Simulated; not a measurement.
In PBEsol (plane waves, PAW), Ca in the fcc (Cu type) structure (Fm-3m) relaxes to a = 5.455 Å. Ca has 12 nearest neighbours from 3.86 Å (cuboctahedral).

Electronic character: metallic (no gap).

The bulk modulus is 179 kbar. The relaxed-ion elastic constants in GPa are C11 = 23.1, C12 = 15.7, C44 = 16.2. The elastic constants imply a Debye temperature near 227 K.

Measured, for comparison: a (Å) 5.553 [static lattice; 0 K; as given in Gábor I. Csonka, John P. Perdew, Adrienn Ruzsinszky et al., Physical Review B (2009), arXiv:0903.4037] against 5.455; B₀ (GPa) 18.6 [static lattice; 0 K; sources disagree; as given in H. Levämäki, M. P. J. Punkkinen, K. Kokko et al., Physical Review B (2014), arXiv:1402.3671] against 17.9; C44 (GPa) 16.0 [temperature not stated; as given in Travis E. Jones, Mark E. Eberhart, Dennis P. Clougherty, Physical Review Letters (2010), arXiv:1012.0803] against 16.2. The calculation is for a static lattice.

The PBEsol relaxation kept the symmetry of its start. As this level gives no gap, shear constants depend on the k-mesh and smearing (Fermi–Dirac, 0.1 eV here).

Potentials: the earlier of the program's two PAW sets. The files were generated under PBE; for other functionals the program regenerates the frozen cores, and for LDA and PBEsol the local potential too.
